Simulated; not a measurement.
# AlC (quartet): one geometry, many settings at distance Al1–C2 = 1.967 Å

Aim: run AlC (quartet) at one geometry under a spread of methods and options, and see what each costs and gives.

Program: an electronic-structure code, Gaussian basis. Level of theory: the settings change from run to run. These are calculated values, not measurements.

10 further runs of the same task are left out: 1 for a mislabelled method, 7 that didn't finish, 2 set aside as unsound or not needed.

## (1) The geometry

The geometry derives from a PBE0/def2-TZVP stationary point (not a proven minimum). One bond is set to the value named and the two fragments are kept rigid.

2 atoms, charge 0, spin multiplicity 4.

Atoms are counted from 1 here; the program's logs count them from 0.

Bond lengths: Al1–C2 1.967 Å.

## (2) CCSDT/STO-3G

The input, in.yaml:

```yaml
crystal:
  periodic: [false, false, false]
  atoms:
    - {symbol: Al, position_ang: [0.000000, 0.000000, 0.000000]}
    - {symbol: C, position_ang: [0.000000, 0.000000, 1.966767]}
basis:
  gaussian: {orbitals: STO-3G}
magnetization: {spin_polarized: true, initial_magnetization: 3}
hamiltonian: {xc: {name: PBE0}}
correlation: {method: ccsdt, electrons: outside_noble_gas}
scf: {lower_state_search: light}
```

Started as:

```console
$ dft run in.yaml --threads 1 --pin off --events-out ev --progress --plain --max-ram 2393MiB
```

Log, shortened:

```text
Functional definition: PBE0
  name "PBE0"
  cite "Adamo & Barone, J. Chem. Phys. 110, 6158 (1999) doi:10.1063/1.478522"
  cite "Perdew, Burke & Ernzerhof, Phys. Rev. Lett. 77, 3865 (1996) doi:10.1103/PhysRevLett.77.3865"
  parent pbe
[...]
223 factors; integrals over basis functions are off by at most 2.6e-8 eV
[...]
mean field -7529.86433096 eV, -276.7174102373 hartree, gradient 1.4e-6 eV, S^2 3.752206; 0 other end points of the search recorded, 0 dependent functions left out
6 core orbitals not correlated: weight in the atoms' cores, before any rotation towards them, 0.999 or more for the frozen orbitals, at most 0.000 for the correlated occupied ones
reference -7516.12334358 eV, -276.2124382653 hartree; 5, 2 occupied and 3, 6 virtual orbitals, 223 factors
second order -1.19605992 eV of doubles, -0.20826504 eV of singles
cycle   1  -1.55292034 eV  change   -1.5e-1 eV  update   8.3e-2
[...]
cycle  14  -1.87921811 eV  change    7.7e-7 eV  update   6.7e-7
Total energy: -7518.00256170 eV, -276.2814982572 hartree
```

It took 0.88 s on 1 thread of Arm Neoverse V1, shared host.

From the report: ⟨S²⟩ of the determinant 3.752 (pure quartet: 3.75); correlation -1.8792 eV; T1 0.028; largest double amplitude 0.09. The orbitals are Kohn-Sham ones, so correlation energy and T1 don't compare with those on Hartree-Fock orbitals.

## (3) CASSCF(3,8)/6-31G*

The input, in.yaml:

```yaml
crystal:
  periodic: [false, false, false]
  atoms:
    - {symbol: Al, position_ang: [0.000000, 0.000000, 0.000000]}
    - {symbol: C, position_ang: [0.000000, 0.000000, 1.966767]}
basis:
  gaussian: {orbitals: "6-31G*"}
magnetization: {spin_polarized: false, initial_magnetization: 3}
correlation: {active_space: {window: {electrons: 3, orbitals: 8}}}
```

Launched as before.

Log:

```text
Functional definition: HF
  name "HF"
  cite "Fock, Z. Phys. 61, 126 (1930) doi:10.1007/BF01340294"
  parent pbe
  exchange = exact_x
  correlation = 0
309 factors; integrals over basis functions are off by at most 1.1e-3 eV
mean field evaluation 1: about -7607.8718 eV, gradient 7.4e0 eV
mean field evaluation 2: about -7607.8834 eV, gradient 7.4e0 eV
mean field evaluation 4: about -7608.8316 eV, gradient 3.0e0 eV
mean field evaluation 8: about -7609.0949 eV, gradient 9.6e-1 eV
mean field evaluation 16: about -7609.1276 eV, gradient 7.8e-7 eV
mean field evaluation 32: about -7605.5907 eV, gradient 3.8e-1 eV
mean field -7609.12759105 eV, -279.6302813193 hartree, gradient 8.0e-7 eV, S^2 3.750000; 2 other end points of the search recorded, 0 dependent functions left out
reference -7609.12759105 eV, -279.6302813193 hartree; 11, 8 occupied and 23, 26 virtual orbitals, 309 factors
state -7609.56004161 eV, -279.6461735840 hartree
Total energy: -7609.56004161 eV, -279.6461735840 hartree
```

It took 2 s on 1 thread of Arm Neoverse V1, shared host.

From the report: 56 determinants; active occupations 0.99, 0.99, 0.99, 0.01, 0.01, 0.01, 0.00, 0.00.

## (4) BCCD on UHF/def2-mTZVP

The input, in.yaml:

```yaml
crystal:
  periodic: [false, false, false]
  atoms:
    - {symbol: Al, position_ang: [0.000000, 0.000000, 0.000000]}
    - {symbol: C, position_ang: [0.000000, 0.000000, 1.966767]}
basis:
  gaussian: {orbitals: def2-mTZVP}
magnetization: {spin_polarized: true, initial_magnetization: 3}
correlation: {method: bccd, electrons: outside_noble_gas}
```

Same command.

Log, shortened:

```text
Functional definition: HF
  name "HF"
  cite "Fock, Z. Phys. 61, 126 (1930) doi:10.1007/BF01340294"
  parent pbe
[...]
365 factors; integrals over basis functions are off by at most 1.2e-3 eV
[...]
mean field -7609.87978245 eV, -279.6579238434 hartree, gradient 1.6e-6 eV, S^2 3.757746; 8 other end points of the search recorded, 0 dependent functions left out
determinant -7609.87978245 eV, -279.6579238434 hartree, with singles and doubles -7613.49016076 eV, -279.7906027990 hartree
determinant -7607.00650520 eV, -279.5523328520 hartree, with singles and doubles -7610.69010928 eV, -279.6877028048 hartree
determinant -7606.77429153 eV, -279.5437991568 hartree, with singles and doubles -7610.50933480 eV, -279.6810594654 hartree
determinant -7606.63220347 eV, -279.5385775169 hartree, with singles and doubles -7610.34020738 eV, -279.6748441472 hartree
6 core orbitals not correlated: weight in the atoms' cores, before any rotation towards them, 1.000 or more for the frozen orbitals, at most 0.000 for the correlated occupied ones
reference -7609.87978245 eV, -279.6579238434 hartree; 5, 2 occupied and 30, 33 virtual orbitals, 365 factors
second order -2.79769575 eV of doubles, -0.00000000 eV of singles
cycle   1  -3.60554532 eV  change    4.8e-3 eV  update   1.5e-2
[...]
cycle  10  -3.59524137 eV  change    6.9e-6 eV  update   7.9e-6
Total energy: -7613.47502382 eV, -279.7900465268 hartree
```

Run time: 2.1 s. Hardware: 1 thread of Arm Neoverse V1, shared host.

From the report: ⟨S²⟩ of the determinant 3.758 (pure quartet: 3.75); correlation -3.5952 eV; largest double amplitude 0.09.

## (5) MP2 on UHF/def2-SVP

The input, in.yaml:

```yaml
crystal:
  periodic: [false, false, false]
  atoms:
    - {symbol: Al, position_ang: [0.000000, 0.000000, 0.000000]}
    - {symbol: C, position_ang: [0.000000, 0.000000, 1.966767]}
basis:
  gaussian: {orbitals: def2-SVP}
magnetization: {spin_polarized: true, initial_magnetization: 3}
correlation: {method: mp2, electrons: outside_noble_gas}
```

The command is unchanged.

Log:

```text
Functional definition: HF
  name "HF"
  cite "Fock, Z. Phys. 61, 126 (1930) doi:10.1007/BF01340294"
  parent pbe
  exchange = exact_x
  correlation = 0
302 factors; integrals over basis functions are off by at most 9.9e-4 eV
mean field evaluation 1: about -7605.1433 eV, gradient 9.2e0 eV
mean field evaluation 2: about -7605.1470 eV, gradient 9.2e0 eV
mean field evaluation 4: about -7606.2709 eV, gradient 2.0e0 eV
mean field evaluation 8: about -7606.5061 eV, gradient 1.9e-1 eV
mean field evaluation 16: about -7606.5010 eV, gradient 1.5e-1 eV
mean field evaluation 32: about -7606.4827 eV, gradient 6.6e-1 eV
mean field -7606.50744458 eV, -279.5339927122 hartree, gradient 3.8e-6 eV, S^2 3.756063; 3 other end points of the search recorded, 0 dependent functions left out
6 core orbitals not correlated: weight in the atoms' cores, before any rotation towards them, 1.000 or more for the frozen orbitals, at most 0.000 for the correlated occupied ones
reference -7606.50744458 eV, -279.5339927122 hartree; 5, 2 occupied and 21, 24 virtual orbitals, 302 factors
second order -2.71514771 eV of doubles, -0.00000000 eV of singles
Total energy: -7609.22259229 eV, -279.6337725502 hartree
```

Wall time 0.24 s (1 thread of Arm Neoverse V1, shared host).

From the report: ⟨S²⟩ of the determinant 3.756 (pure quartet: 3.75).

## (6) CCSD(T)/def2-TZVP

The input, in.yaml:

```yaml
crystal:
  periodic: [false, false, false]
  atoms:
    - {symbol: Al, position_ang: [0.000000, 0.000000, 0.000000]}
    - {symbol: C, position_ang: [0.000000, 0.000000, 1.966767]}
basis:
  gaussian: {orbitals: def2-TZVP}
magnetization: {spin_polarized: true, initial_magnetization: 3}
hamiltonian: {xc: {name: PBE0}}
correlation: {method: ccsd_t, electrons: outside_noble_gas}
```

The command is unchanged.

Log, shortened:

```text
Functional definition: PBE0
  name "PBE0"
  cite "Adamo & Barone, J. Chem. Phys. 110, 6158 (1999) doi:10.1063/1.478522"
  cite "Perdew, Burke & Ernzerhof, Phys. Rev. Lett. 77, 3865 (1996) doi:10.1103/PhysRevLett.77.3865"
  parent pbe
[...]
426 factors; integrals over basis functions are off by at most 1.3e-3 eV
[...]
mean field -7624.21160686 eV, -280.1846086760 hartree, gradient 3.9e-6 eV, S^2 3.755076; 2 other end points of the search recorded, 0 dependent functions left out
6 core orbitals not correlated: weight in the atoms' cores, before any rotation towards them, 1.000 or more for the frozen orbitals, at most 0.000 for the correlated occupied ones
reference -7609.59104721 eV, -279.6473130191 hartree; 5, 2 occupied and 57, 60 virtual orbitals, 426 factors
second order -3.89785701 eV of doubles, -0.15916762 eV of singles
cycle   1  -4.38421798 eV  change   -3.3e-1 eV  update   7.1e-2
[...]
cycle  12  -4.61336843 eV  change    2.4e-7 eV  update   4.8e-6
perturbative correction -0.22023020 eV, -0.0080933104 hartree
Total energy: -7614.42464584 eV, -279.8249444924 hartree
```

It took 3.9 s on 1 thread of Arm Neoverse V1, shared host.

From the report: ⟨S²⟩ of the determinant 3.755 (pure quartet: 3.75); correlation -4.8336 eV; T1 0.017; largest double amplitude 0.09. The orbitals are Kohn-Sham ones, so correlation energy and T1 don't compare with those on Hartree-Fock orbitals.

## (7) NEVPT2(7,7)/def2-SVP

The input, in.yaml:

```yaml
crystal:
  periodic: [false, false, false]
  atoms:
    - {symbol: Al, position_ang: [0.000000, 0.000000, 0.000000]}
    - {symbol: C, position_ang: [0.000000, 0.000000, 1.966767]}
basis:
  gaussian: {orbitals: def2-SVP}
magnetization: {spin_polarized: false, initial_magnetization: 3}
correlation: {method: sc_nevpt2, electrons: all, active_space: {window: {electrons: 7, orbitals: 7}, states: [{multiplicity: 4, weights: [1, 0.5, 0.5]}], root: 1}}
output: {forces: true}
```

Launched as before.

Log, shortened:

```text
Functional definition: HF
  name "HF"
  cite "Fock, Z. Phys. 61, 126 (1930) doi:10.1007/BF01340294"
  parent pbe
[...]
514 factors; integrals over basis functions are off by at most 1.6e-7 eV
[...]
mean field -7606.45462933 eV, -279.5320517877 hartree, gradient 2.7e-6 eV, S^2 3.750000; 1 other end points of the search recorded, 0 dependent functions left out
reference -7606.45462933 eV, -279.5320517877 hartree; 11, 8 occupied and 21, 24 virtual orbitals, 514 factors
state -7607.26351271 eV, -279.5617777036 hartree
state -7605.05511650 eV, -279.4806206397 hartree
state -7605.05511650 eV, -279.4806206397 hartree
state -7607.26351271 eV, -279.5617777036 hartree; corrected -7609.72261323 eV, -279.6521479810 hartree
state -7605.05511650 eV, -279.4806206397 hartree; corrected -7607.43490508 eV, -279.5680762570 hartree
state -7605.05511650 eV, -279.4806206397 hartree; corrected -7607.43490508 eV, -279.5680762570 hartree
[...]
Total energy: -7607.43490508 eV, -279.5680762570 hartree
Atom 0 at     0.000000     0.000000     0.000000 Å, force    -0.000000     0.000000     1.906528 eV/Å
Atom 1 at     0.000000     0.000000     1.966767 Å, force     0.000000    -0.000000    -1.906528 eV/Å
Dipole moment:     0.000000    -0.000000    -0.488395 e Å
```

Wall time 1.2 s (1 thread of Arm Neoverse V1, shared host).

From the report: 112 determinants; active occupations (of the averaged states) 1.99, 1.52, 1.09, 1.09, 0.93, 0.19, 0.19.

## (8) BCCD on ROHF/6-31++G**

The input, in.yaml:

```yaml
crystal:
  periodic: [false, false, false]
  atoms:
    - {symbol: Al, position_ang: [0.000000, 0.000000, 0.000000]}
    - {symbol: C, position_ang: [0.000000, 0.000000, 1.966767]}
basis:
  gaussian: {orbitals: "6-31++G**"}
magnetization: {spin_polarized: false, initial_magnetization: 3}
correlation: {method: bccd, electrons: outside_noble_gas}
output: {forces: true}
```

Same command.

Log, shortened:

```text
Functional definition: HF
  name "HF"
  cite "Fock, Z. Phys. 61, 126 (1930) doi:10.1007/BF01340294"
  parent pbe
[...]
348 factors; integrals over basis functions are off by at most 1.1e-3 eV
[...]
mean field -7609.21506940 eV, -279.6334960894 hartree, gradient 4.8e-6 eV, S^2 3.750000; 2 other end points of the search recorded, 0 dependent functions left out
[...]
determinant -7609.21506940 eV, -279.6334960894 hartree, with singles and doubles -7612.90158869 eV, -279.7689731742 hartree
determinant -7605.75662216 eV, -279.5064004973 hartree, with singles and doubles -7610.07194197 eV, -279.6649855752 hartree
6 core orbitals not correlated: weight in the atoms' cores, before any rotation towards them, 1.000 or more for the frozen orbitals, at most 0.000 for the correlated occupied ones
reference -7609.21506940 eV, -279.6334960894 hartree; 5, 2 occupied and 31, 34 virtual orbitals, 348 factors
second order -2.83486839 eV of doubles, -0.03426314 eV of singles
cycle   1  -3.70229448 eV  change   -1.5e-1 eV  update   2.7e-2
[...]
cycle  13  -3.70659492 eV  change    2.8e-7 eV  update   1.1e-6
[...]
Total energy: -7612.92166432 eV, -279.7697109401 hartree
Atom 0 at     0.000000     0.000000     0.000000 Å, force     0.000000     0.000000    -0.091419 eV/Å
Atom 1 at     0.000000     0.000000     1.966767 Å, force     0.000000    -0.000000     0.091419 eV/Å
Dipole moment:    -0.000000    -0.000000    -0.360003 e Å
```

It took 2.6 s on 1 thread of Arm Neoverse V1, shared host.

From the report: correlation -3.7066 eV; largest double amplitude 0.07.

## (9) BCCD on UHF/cc-pVDZ

The input, in.yaml:

```yaml
crystal:
  periodic: [false, false, false]
  atoms:
    - {symbol: Al, position_ang: [0.000000, 0.000000, 0.000000]}
    - {symbol: C, position_ang: [0.000000, 0.000000, 1.966767]}
basis:
  gaussian: {orbitals: cc-pVDZ}
magnetization: {spin_polarized: true, initial_magnetization: 3}
correlation: {method: bccd, electrons: all}
accuracy: high
output: {forces: true}
```

Launched as before.

Log, shortened:

```text
Functional definition: HF
  name "HF"
  cite "Fock, Z. Phys. 61, 126 (1930) doi:10.1007/BF01340294"
  parent pbe
[...]
616 factors; integrals over basis functions are off by at most 3.2e-9 eV
[...]
mean field -7609.67469008 eV, -279.6503868377 hartree, gradient 3.1e-8 eV, S^2 3.756299; 6 other end points of the search recorded, 0 dependent functions left out
determinant -7609.67469008 eV, -279.6503868377 hartree, with singles and doubles -7613.56284478 eV, -279.7932738874 hartree
determinant -7606.81669291 eV, -279.5453573788 hartree, with singles and doubles -7610.74610396 eV, -279.6897605716 hartree
determinant -7606.63565634 eV, -279.5387044075 hartree, with singles and doubles -7610.56104180 eV, -279.6829596626 hartree
determinant -7606.42102186 eV, -279.5308167362 hartree, with singles and doubles -7610.40954250 eV, -279.6773921658 hartree
reference -7609.67469008 eV, -279.6503868377 hartree; 11, 8 occupied and 21, 24 virtual orbitals, 616 factors
second order -3.01800866 eV of doubles, -0.00000000 eV of singles
cycle   1  -3.88320420 eV  change    5.0e-3 eV  update   1.4e-2
[...]
cycle  21  -3.87245942 eV  change   9.2e-10 eV  update   1.6e-9
[...]
Total energy: -7613.54714950 eV, -279.7926970965 hartree
Atom 0 at     0.000000     0.000000     0.000000 Å, force    -0.000000     0.000000    -0.432121 eV/Å
Atom 1 at     0.000000     0.000000     1.966767 Å, force     0.000000    -0.000000     0.432121 eV/Å
Dipole moment:     0.000000    -0.000000    -0.291319 e Å
```

Wall time 10 s (1 thread of Arm Neoverse V1, shared host).

From the report: ⟨S²⟩ of the determinant 3.756 (pure quartet: 3.75); correlation -3.8725 eV; largest double amplitude 0.09.

## (10) CCSDT(Q)/B on UHF/6-31G

The input, in.yaml:

```yaml
crystal:
  periodic: [false, false, false]
  atoms:
    - {symbol: Al, position_ang: [0.000000, 0.000000, 0.000000]}
    - {symbol: C, position_ang: [0.000000, 0.000000, 1.966767]}
basis:
  gaussian: {orbitals: 6-31G}
magnetization: {spin_polarized: true, initial_magnetization: 3}
correlation: {method: ccsdt_q_b, electrons: all}
```

The command is unchanged.

Log, shortened:

```text
Functional definition: HF
  name "HF"
  cite "Fock, Z. Phys. 61, 126 (1930) doi:10.1007/BF01340294"
  parent pbe
[...]
452 factors; integrals over basis functions are off by at most 1.2e-7 eV
[...]
mean field -7608.73657908 eV, -279.6159118944 hartree, gradient 5.5e-6 eV, S^2 3.755057; 8 other end points of the search recorded, 0 dependent functions left out
determinant -7608.73657908 eV, -279.6159118944 hartree, with singles and doubles -7611.07328291 eV, -279.7017841764 hartree
determinant -7605.97385717 eV, -279.5143837366 hartree, with singles and doubles -7608.62626676 eV, -279.6118579912 hartree
determinant -7605.56167905 eV, -279.4992364703 hartree, with singles and doubles -7608.11110166 eV, -279.5929260232 hartree
reference -7608.73657908 eV, -279.6159118944 hartree; 11, 8 occupied and 11, 14 virtual orbitals, 452 factors
second order -1.64832375 eV of doubles, -0.00000000 eV of singles
cycle   1  -2.01312803 eV  change   -3.6e-1 eV  update   8.1e-2
[...]
cycle  16  -2.42482947 eV  change   -1.3e-6 eV  update   2.2e-6
perturbative correction -0.00592839 eV, -0.0002178642 hartree
Total energy: -7611.16733694 eV, -279.7052405981 hartree
```

Wall time 12 s (1 thread of Arm Neoverse V1, shared host); peak memory 0.38 GiB.

From the report: ⟨S²⟩ of the determinant 3.755 (pure quartet: 3.75); correlation -2.4308 eV; T1 0.030; largest double amplitude 0.10.

## (11) All runs side by side

```
                                              level         correlated  functions  energy (eV)    time
                    CCSDT/STO-3G (on PBE0 orbitals)  outside noble gas         14   -7518.0026  0.88 s
                                 CASSCF(3,8)/6-31G*                            34   -7609.5600     2 s
                             BCCD on UHF/def2-mTZVP  outside noble gas         41   -7613.4750   2.1 s
                                MP2 on UHF/def2-SVP  outside noble gas         32   -7609.2226  0.24 s
               CCSD(T)/def2-TZVP (on PBE0 orbitals)  outside noble gas         68   -7614.4246   3.9 s
NEVPT2(7,7)/def2-SVP (excited root 1 of an average)                all         32   -7607.4349   1.2 s
                             BCCD on ROHF/6-31++G**  outside noble gas         42   -7612.9217   2.6 s
                                BCCD on UHF/cc-pVDZ                all         32   -7613.5471    10 s
                            CCSDT(Q)/B on UHF/6-31G                all         22   -7611.1673    12 s
```

## (12) What came out

| quantity | value |
| --- | --- |
| runs | 9 |
| quickest | MP2 on UHF/def2-SVP, 0.24 s |
| slowest | CCSDT(Q)/B on UHF/6-31G, 12 s |

Total energies in different bases, with other cores or another treatment of relativity can't be set against each other. CCSDT(Q)/B on UHF/6-31G took 50 times as long as MP2 on UHF/def2-SVP; the jobs differ in more than the method.
